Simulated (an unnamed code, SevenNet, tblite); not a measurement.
# How well does each level of theory give the elastic constant C12 of zinc-blende BP?

Reference value: 100 GPa (measured, temperature not stated, not corrected to a static lattice, our sources range from 83.0 to 100; as tabulated in Råsander and Moram (2015), arXiv:1505.02379).

Task: What do GFN1-xTB, SevenNet-l3i5, LDA, PBE, PBEsol, RPBE, PBE-D3(BJ), r²SCAN+rVV10, B3LYP (VWN-RPA form), HSE06, PBE0, Hartree–Fock give, and how far is each from the reference?

Result: 
```csv
level (code),value (GPa),cell (Å³/atom),difference (%)
GFN1-xTB (tblite),93.5,11.96,-6.5
SevenNet-l3i5,112,11.74,+12.0
LDA (unnamed code),84.4,11.32,-15.6
PBE (unnamed code),73.3,11.76,-27
PBEsol (unnamed code),81.0,11.54,-19.0
RPBE (unnamed code),67.9,11.97,-32
PBE-D3(BJ) (unnamed code),79.8,11.45,-20
r²SCAN+rVV10 (unnamed code),75.8,11.63,-24
B3LYP (VWN-RPA form) (unnamed code),65.3,11.86,-35
HSE06 (unnamed code),78.6,11.57,-21
PBE0 (unnamed code),78.9,11.57,-21
Hartree–Fock (unnamed code),63.5,12.04,-36
```

The levels aren't ranked against this reference (sources at odds).

The measured value isn't corrected to a static lattice, so vibrations enter the comparison.  GFN1-xTB: the method was fitted mainly to molecules. GFN1-xTB: the run uses a supercell at the zone centre in place of a k mesh. PBE-D3(BJ): the dispersion coefficients are held fixed in the derivatives. Each level is taken at its own relaxed cell. Cutoffs and k meshes differ between the levels. The unnamed code's density-functional and Hartree–Fock values are scalar-relativistic unless marked +SOC, with PAW data made under PBE.

Machine-learned potentials (SevenNet-l3i5) are trained on DFT data: a solid inside that data is no test of them.

Differences are worked out from the printed values.

The unnamed code is a program for electronic structure.
